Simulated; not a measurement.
**C3H8OS: a spread of methods and bases**

Aim: run C3H8OS under a spread of inputs, and see what each costs and gives.

Program: an electronic-structure code, Gaussian basis. Level of theory: the settings change from run to run. These are calculated values, not measurements.

### Step 1. The geometry

The geometry comes from an earlier relaxation with PBE0-D4 in a triple-zeta def2 set; it is a stationary point, not always the lowest conformer.

SMILES `COC(C)S`, 13 atoms, charge 0, spin multiplicity 1.

Atoms are counted from 1 here; the program's logs count them from 0.

Bond lengths: C1–O2 1.406 Å, C1–H6 1.098 Å, C1–H7 1.089 Å, C1–H8 1.095 Å, O2–C3 1.392 Å, C3–C4 1.509 Å, C3–S5 1.836 Å, C3–H9 1.101 Å, C4–H10 1.092 Å, C4–H11 1.092 Å, C4–H12 1.089 Å, S5–H13 1.343 Å. Angles: O2–C1–H6 111.1°, O2–C1–H7 107.0°, O2–C1–H8 111.2°, H6–C1–H7 109.1°, H6–C1–H8 108.9°, H7–C1–H8 109.5°, C1–O2–C3 114.5°, O2–C3–C4 107.8°, O2–C3–S5 113.7°, O2–C3–H9 110.3°, C4–C3–S5 112.1°, C4–C3–H9 110.5°, S5–C3–H9 102.5°, C3–C4–H10 110.1°, C3–C4–H11 109.7°, C3–C4–H12 110.6°, H10–C4–H11 108.2°, H10–C4–H12 108.8° and more.

### Step 2. B2PLYP/def2-mTZVPP

Set apart from the defaults: the search for lower states set to full.

in.yaml reads:

```yaml
crystal:
  periodic: [false, false, false]
  atoms:
    - {symbol: C, position_ang: [-1.838584, -0.217577, 0.635503]}
    - {symbol: O, position_ang: [-0.824769, 0.406614, -0.111801]}
    - {symbol: C, position_ang: [0.387505, -0.277097, -0.124615]}
    - {symbol: C, position_ang: [1.255581, 0.343959, -1.190980]}
    - {symbol: S, position_ang: [1.226118, -0.322087, 1.507554]}
    - {symbol: H, position_ang: [-2.050192, -1.224211, 0.250474]}
    - {symbol: H, position_ang: [-2.732299, 0.397299, 0.536180]}
    - {symbol: H, position_ang: [-1.562277, -0.293534, 1.692632]}
    - {symbol: H, position_ang: [0.221474, -1.344371, -0.335583]}
    - {symbol: H, position_ang: [1.440098, 1.394998, -0.959100]}
    - {symbol: H, position_ang: [0.746325, 0.291641, -2.155920]}
    - {symbol: H, position_ang: [2.211446, -0.174311, -1.257625]}
    - {symbol: H, position_ang: [1.539974, 0.983979, 1.527982]}
basis:
  gaussian: {orbitals: def2-mTZVPP}
hamiltonian: {xc: {name: B2PLYP}}
scf: {lower_state_search: full}
output: {forces: true}
```

Started as:

```
> dft run in.yaml --threads 4 --pin off --events-out ev --progress --plain --max-ram 10444MiB
```

Output, shortened:

```text
Functional definition: B2PLYP
  name "B2PLYP"
  cite "Grimme, J. Chem. Phys. 124, 034108 (2006) doi:10.1063/1.2148954"
  cite "Becke, Phys. Rev. A 38, 3098 (1988) doi:10.1103/PhysRevA.38.3098"
  cite "Lee, Yang & Parr, Phys. Rev. B 37, 785 (1988) doi:10.1103/PhysRevB.37.785"
[...]
1370 factors; integrals over basis functions are off by at most 1.3e-3 eV
[...]
mean field -16109.33502878 eV, -592.0071430081 hartree, gradient 6.0e-6 eV, S^2 0.000000; 0 other end points of the search recorded, 0 dependent functions left out
9 core orbitals not correlated: weight in the atoms' cores, before any rotation towards them, 1.000 or more for the frozen orbitals, at most 0.000 for the correlated occupied ones
reference -16109.33519174 eV, -592.0071489969 hartree; 16, 16 occupied and 123, 123 virtual orbitals, 1370 factors
second order -27.01208271 eV of doubles, -0.00000000 eV of singles
[...]
Total energy: -16116.62845407 eV, -592.2751714440 hartree
Atom 0 at    -1.838584    -0.217577     0.635503 Å, force    -0.474769    -0.241573     0.323703 eV/Å
Atom 1 at    -0.824769     0.406614    -0.111801 Å, force    -0.053328     0.392563    -0.218963 eV/Å
Atom 2 at     0.387505    -0.277097    -0.124615 Å, force     0.149716    -0.412590    -0.284686 eV/Å
Atom 3 at     1.255581     0.343959    -1.190980 Å, force     0.133883     0.131003    -0.230339 eV/Å
Atom 4 at     1.226118    -0.322087     1.507554 Å, force     0.237818     0.009067     0.435986 eV/Å
Atom 5 at    -2.050192    -1.224211     0.250474 Å, force     0.021562     0.075859     0.012860 eV/Å
Atom 6 at    -2.732299     0.397299     0.536180 Å, force     0.061801    -0.033123    -0.002596 eV/Å
Atom 7 at    -1.562277    -0.293534     1.692632 Å, force    -0.033696     0.018321    -0.088800 eV/Å
Atom 8 at     0.221474    -1.344371    -0.335583 Å, force    -0.013228     0.087665    -0.014977 eV/Å
Atom 9 at     1.440098     1.394998    -0.959100 Å, force    -0.012925    -0.058109    -0.014004 eV/Å
Atom 10 at     0.746325     0.291641    -2.155920 Å, force     0.026695     0.001712     0.058649 eV/Å
Atom 11 at     2.211446    -0.174311    -1.257625 Å, force    -0.049231     0.022217     0.000253 eV/Å
Atom 12 at     1.539974     0.983979     1.527982 Å, force     0.005703     0.006990     0.022914 eV/Å
Dipole moment:    -0.100882    -0.046164    -0.148225 e Å
```

It took 5.5 s on 4 threads, shared host.

Largest force 0.623 eV/Å, dipole 0.89 D.

### Step 3. r2SCANh/pcseg-2

This run has D3(BJ) dispersion, high accuracy.

in.yaml, as its differences from that of step 2:

```diff
@@ -17,5 +17,4 @@
 basis:
-  gaussian: {orbitals: def2-mTZVPP}
-hamiltonian: {xc: {name: B2PLYP}}
-scf: {lower_state_search: full}
-output: {forces: true}
+  gaussian: {orbitals: pcseg-2}
+hamiltonian: {xc: {name: r2SCANh}, dispersion: d3bj}
+accuracy: high
```

Launched as before.

Output, shortened:

```text
Warning: the engine holds no damping parameters fitted to this dispersion correction and functional, so the run takes those fitted to r2scanh beside the three-body term, which d3bj leaves out (hamiltonian.dispersion, under Limitations)
Functional definition: r2SCANh
  name "r2SCANh"
  cite "Bursch, Neugebauer, Ehlert & Grimme, J. Chem. Phys. 156, 134105 (2022) doi:10.1063/5.0086040"
  cite "Furness, Kaplan, Ning, Perdew & Sun, J. Phys. Chem. Lett. 11, 8208 (2020) doi:10.1021/acs.jpclett.0c02405"
  cite "Furness, Kaplan, Ning, Perdew & Sun, J. Phys. Chem. Lett. 11, 9248 (2020) doi:10.1021/acs.jpclett.0c03077"
  parent r2scan
[...]
4987 factors; integrals over basis functions are off by at most 4.0e-8 eV
[...]
mean field -16122.15380242 eV, -592.4782242506 hartree, gradient 3.8e-8 eV, S^2 0.000000; 0 other end points of the search recorded, 0 dependent functions left out
reference -16122.15380356 eV, -592.4782242924 hartree; 25, 25 occupied and 241, 241 virtual orbitals, 4987 factors
Total energy: -16122.23529677 eV, -592.4812191126 hartree
```

It took 19 s on 4 threads, shared host; peak memory 2.3 GiB.

### Step 4. rPW86-PBE/def2-SVP

Set apart from the defaults: D3(BJ) with three-body dispersion.

in.yaml, as its differences from that of step 3:

```diff
@@ -17,4 +17,3 @@
 basis:
-  gaussian: {orbitals: pcseg-2}
-hamiltonian: {xc: {name: r2SCANh}, dispersion: d3bj}
-accuracy: high
+  gaussian: {orbitals: def2-SVP}
+hamiltonian: {xc: {name: rPW86-PBE}, dispersion: d3bjatm}
```

Same command.

Output:

```text
Functional definition: rPW86-PBE
  name "rPW86-PBE"
  cite "Murray, Lee & Langreth, J. Chem. Theory Comput. 5, 2754 (2009) doi:10.1021/ct900365q"
  cite "Perdew, Burke & Ernzerhof, Phys. Rev. Lett. 77, 3865 (1996) doi:10.1103/PhysRevLett.77.3865"
  parent pbe
  exchange = rpw86_x
  correlation = pbe_c
1286 factors; their error is unknown
mean field evaluation 1: about -16126.6479 eV, gradient 6.5e1 eV
mean field evaluation 2: about -16107.6110 eV, gradient 1.1e2 eV
mean field evaluation 4: about -16137.0136 eV, gradient 7.4e0 eV
mean field evaluation 8: about -16137.1111 eV, gradient 2.0e-1 eV
mean field evaluation 16: about -16137.0474 eV, gradient 2.0e-4 eV
mean field -16137.04742273 eV, -593.0255547017 hartree, gradient 3.7e-5 eV, S^2 0.000000; 0 other end points of the search recorded, 0 dependent functions left out
reference -16137.04752483 eV, -593.0255584540 hartree; 25, 25 occupied and 89, 89 virtual orbitals, 1286 factors
Total energy: -16137.32683349 eV, -593.0358228578 hartree
```

Run time: 2 s. Hardware: 4 threads, shared host.

### Step 5. SPW92/def2-SVP

This run has charge +1, multiplicity 2.

in.yaml, as its differences from that of step 4:

```diff
@@ -18,2 +18,5 @@
   gaussian: {orbitals: def2-SVP}
-hamiltonian: {xc: {name: rPW86-PBE}, dispersion: d3bjatm}
+total_charge: 1
+magnetization: {spin_polarized: true, initial_magnetization: 1}
+hamiltonian: {xc: {name: SPW92}}
+output: {forces: true}
```

Same command.

Output, shortened:

```text
Functional definition: SPW92
  name "SPW92"
  cite "Dirac, Proc. Camb. Phil. Soc. 26, 376 (1930) doi:10.1017/S0305004100016108"
  cite "Slater, Phys. Rev. 81, 385 (1951) doi:10.1103/PhysRev.81.385"
  cite "Perdew & Wang, Phys. Rev. B 45, 13244 (1992) doi:10.1103/PhysRevB.45.13244"
[...]
1286 factors; their error is unknown
[...]
mean field -16024.51105428 eV, -588.8899194409 hartree, gradient 2.4e-5 eV, S^2 0.751406; 5 other end points of the search recorded, 0 dependent functions left out
[...]
reference -16024.51108861 eV, -588.8899207026 hartree; 25, 24 occupied and 89, 90 virtual orbitals, 1286 factors
Total energy: -16024.51108861 eV, -588.8899207026 hartree
Atom 0 at    -1.838584    -0.217577     0.635503 Å, force    -0.111561     0.552310    -0.192672 eV/Å
Atom 1 at    -0.824769     0.406614    -0.111801 Å, force     0.613015    -0.510919     1.095524 eV/Å
[...]
Atom 3 at     1.255581     0.343959    -1.190980 Å, force    -0.361562    -0.309079     1.021793 eV/Å
Atom 4 at     1.226118    -0.322087     1.507554 Å, force    -0.326818    -0.472412     0.012113 eV/Å
Atom 5 at    -2.050192    -1.224211     0.250474 Å, force    -0.023493    -0.625588    -0.308592 eV/Å
Atom 6 at    -2.732299     0.397299     0.536180 Å, force    -0.513666     0.354985    -0.007903 eV/Å
Atom 7 at    -1.562277    -0.293534     1.692632 Å, force    -0.041641    -0.069987     0.492152 eV/Å
Atom 8 at     0.221474    -1.344371    -0.335583 Å, force    -0.223521    -0.616814    -0.070101 eV/Å
Atom 9 at     1.440098     1.394998    -0.959100 Å, force     0.118572     0.640226     0.129439 eV/Å
Atom 10 at     0.746325     0.291641    -2.155920 Å, force    -0.338228    -0.160550    -0.573881 eV/Å
Atom 11 at     2.211446    -0.174311    -1.257625 Å, force     0.666460    -0.360465    -0.188091 eV/Å
Atom 12 at     1.539974     0.983979     1.527982 Å, force     0.132103     0.883410     0.030837 eV/Å
Dipole moment:     0.022986    -0.076280     0.133895 e Å
```

It took 2 s on 4 threads, shared host.

Largest force 1.651 eV/Å, ⟨S²⟩ 0.751.

### Step 6. r2SCAN50/6-31G

Set apart from the defaults: unrestricted orbitals, atoms shaken by 0.15 Å, a grid of angular degree 11, finite nuclei, D3(BJ) with three-body dispersion.

in.yaml reads:

```yaml
crystal:
  periodic: [false, false, false]
  atoms:
    - {symbol: C, position_ang: [-1.834043, -0.345974, 0.645238]}
    - {symbol: O, position_ang: [-0.799530, 0.248032, -0.032301]}
    - {symbol: C, position_ang: [0.375111, -0.384073, -0.153583]}
    - {symbol: C, position_ang: [1.315880, 0.468564, -0.959535]}
    - {symbol: S, position_ang: [1.265057, -0.248221, 1.487855]}
    - {symbol: H, position_ang: [-2.079620, -1.186897, 0.522348]}
    - {symbol: H, position_ang: [-2.752057, 0.480027, 0.719830]}
    - {symbol: H, position_ang: [-1.706506, -0.128431, 1.722590]}
    - {symbol: H, position_ang: [0.030139, -1.137721, -0.590391]}
    - {symbol: H, position_ang: [1.377865, 1.491974, -0.910302]}
    - {symbol: H, position_ang: [0.608454, 0.076943, -2.324443]}
    - {symbol: H, position_ang: [2.093122, -0.119037, -1.413963]}
    - {symbol: H, position_ang: [1.628011, 0.905108, 1.378963]}
basis:
  gaussian: {orbitals: 6-31G, final_grid: {core_spheres: 5, valence_spheres: 4, degree: 11}, nuclear_model: gaussian}
magnetization: {spin_polarized: true, initial_magnetization: 0}
hamiltonian: {xc: {name: r2SCAN50}, dispersion: d3bjatm}
output: {forces: true}
```

Launched as before.

Output, shortened:

```text
Functional definition: r2SCAN50
  name "r2SCAN50"
  cite "Bursch, Neugebauer, Ehlert & Grimme, J. Chem. Phys. 156, 134105 (2022) doi:10.1063/5.0086040"
  cite "Furness, Kaplan, Ning, Perdew & Sun, J. Phys. Chem. Lett. 11, 8208 (2020) doi:10.1021/acs.jpclett.0c02405"
  cite "Furness, Kaplan, Ning, Perdew & Sun, J. Phys. Chem. Lett. 11, 9248 (2020) doi:10.1021/acs.jpclett.0c03077"
  parent r2scan
[...]
852 factors; integrals over basis functions are off by at most 2.2e-4 eV
[...]
mean field -16108.65983778 eV, -591.9823301964 hartree, gradient 2.2e-5 eV, S^2 0.000000; 1 other end points of the search recorded, 0 dependent functions left out
[...]
reference -16108.65984518 eV, -591.9823304687 hartree; 25, 25 occupied and 40, 40 virtual orbitals, 852 factors
Total energy: -16108.76372474 eV, -591.9861479718 hartree
[...]
Atom 3 at     1.315880     0.468564    -0.959535 Å, force    -3.706967    -5.603943    -7.026495 eV/Å
Atom 4 at     1.265057    -0.248221     1.487855 Å, force    -1.269558    -6.988808     2.342964 eV/Å
Atom 5 at    -2.079620    -1.186897     0.522348 Å, force    -3.512068   -12.456729    -2.703357 eV/Å
Atom 6 at    -2.752057     0.480027     0.719830 Å, force     1.934438    -2.630859    -1.826911 eV/Å
Atom 7 at    -1.706506    -0.128431     1.722590 Å, force     0.866303    -1.259058    -0.048944 eV/Å
Atom 8 at     0.030139    -1.137721    -0.590391 Å, force    -0.067581    -8.446012    -2.910764 eV/Å
Atom 9 at     1.377865     1.491974    -0.910302 Å, force    -0.012078     2.009274     0.508019 eV/Å
Atom 10 at     0.608454     0.076943    -2.324443 Å, force     1.533763     2.067216     3.137050 eV/Å
Atom 11 at     2.093122    -0.119037    -1.413963 Å, force     1.201396     0.367288     1.093270 eV/Å
Atom 12 at     1.628011     0.905108     1.378963 Å, force     1.406537     5.117384    -0.877501 eV/Å
Dipole moment:    -0.092525    -0.028878    -0.145102 e Å
```

It took 1.7 s on 4 threads, shared host.

Largest force 17.230 eV/Å, dipole 0.84 D, ⟨S²⟩ 0.000.

(Part 1 of 2 ends here.)
